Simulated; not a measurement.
# Γ–Γ gap of fluorite BaF₂: levels of theory against measurement

Reference value: 11 eV (measured, temperature not stated, no zero-point or thermal correction; as tabulated in Cadelano and Cappellini (2011), arXiv:1107.5962).

Q: What do LDA, LDA+SOC, PBE, PBEsol, r²SCAN+SOC, B3LYP (VWN-RPA form), PBE0, r²SCAN0, r²SCANh, Hartree–Fock, G0W0@HSE06, G0W0@PBE give, and how far is each from the reference?

A: 
```tsv
level (code)	value (eV)	difference (eV)
LDA	6.56	-4.44
LDA+SOC	6.51	-4.49
PBE	6.93	-4.07
PBEsol	6.80	-4.20
r²SCAN+SOC	7.46	-3.54
B3LYP (VWN-RPA form)	9.11	-1.89
PBE0	9.63	-1.37
r²SCAN0	9.96	-1.04
r²SCANh	8.48	-2.52
Hartree–Fock	17.82	+6.82
G0W0@HSE06	11.15	+0.15
G0W0@PBE	10.21	-0.79
```

Once the reference is moved by up to 0.77 eV (a margin picked here for doubts on the reference and the settings, and for temperature and zero-point motion) and values within 0.03 eV count as equal, the nearest can be G0W0@HSE06 (+0.15 eV) or G0W0@PBE (-0.79 eV). Farthest off among them: Hartree–Fock (+6.82 eV).

Density-functional gaps are differences of (generalised) Kohn–Sham levels of a static lattice; semilocal ones lie below quasiparticle gaps as a rule. Measured gaps hold zero-point and thermal shifts unless a correction is named. Levels without +SOC have no spin–orbit coupling; where heavier elements are present it shifts gaps, mostly down, and can invert bands.  G0W0@HSE06: GW on a hybrid start was not checked against another program. Values are at the measured cell. Cutoffs and k meshes differ between the levels. The program's density-functional and Hartree–Fock values are scalar-relativistic unless marked +SOC, with PAW data made under PBE.

Differences are worked out from the printed values.

The program is a first-principles code.
